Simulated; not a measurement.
PtS (P4₂/mmc, No. 131) was calculated with PBEsol+SOC (plane waves, PAW).

Settings: plane-wave cutoff 520 eV, 10×10×6 k mesh (along the axes of the cell as run), Fermi–Dirac smearing 0.01 eV, PAW data made under PBE.

Cell (measured lattice):

```
CELL_PARAMETERS angstrom
      3.47000     0.00000     0.00000
      0.00000     3.47000     0.00000
      0.00000     0.00000     6.10000
ATOMIC_POSITIONS crystal
  Pt 0.00000 0.50000 0.00000
  Pt 0.50000 0.00000 0.50000
  S  0.00000 0.00000 0.25000
  S  0.00000 0.00000 0.75000
```

Give the computed band gap and direct gap at Γ.


- band gap: 0.41 eV (direct)
- direct gap at Γ: 4.86 eV

Measured, for comparison: band gap 0.8 eV (room temperature, no zero-point or thermal correction; as tabulated in Setten et al. (2017), arXiv:1709.07349). Computed (rounded) less measured: band gap -0.39 eV.

Note: cell and atoms aren't relaxed at this level (pressure -0.7 GPa).

Computed values are for the static lattice.

It cost very roughly 4 core-minutes of CPU time.
